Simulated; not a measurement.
A calculation on 2H WSe2 returned lattice constant a 3.320 Å, lattice parameter c 15.092 Å, equilibrium volume per atom 24.02 Å³/atom.

For reference: lattice constant a 3.282 Å (measured, 300 K, not corrected to a static lattice; as tabulated in arXiv:1605.07067); lattice parameter c 12.96 Å (measured, 300 K, not corrected to a static lattice; as tabulated in arXiv:1605.07067).

Q: Which level of theory produced these numbers?
A. rVV10
B. PBE+SOC
C. PBE-D3(BJ)
D. PBEsol

A: B, PBE+SOC

The others give: PBE-D3(BJ) 3.279 Å, 12.786 Å, 19.84 Å³/atom; rVV10 3.352 Å, 13.181 Å, 21.37 Å³/atom; PBEsol 3.271 Å, 13.225 Å, 20.42 Å³/atom.

Unless a cell is named, each level is at its own relaxed cell (PBE+SOC 24.02, PBE-D3(BJ) 19.84, PBEsol 20.42, rVV10 21.37 Å³/atom).

The crystal itself was run without spin with PBEsol; a magnetic state was not tried in these runs.

Caveats: for a layered or molecular solid the relaxed cell lies over 5 % above the published volume, where the minimum can be shallow (PBE+SOC); the cell comes from a level without a dispersion term, which matters for the spacing of layers, chains or molecules (PBEsol, PBE+SOC). The program's density-functional and Hartree–Fock values are scalar-relativistic unless marked +SOC, with PAW data made under PBE.
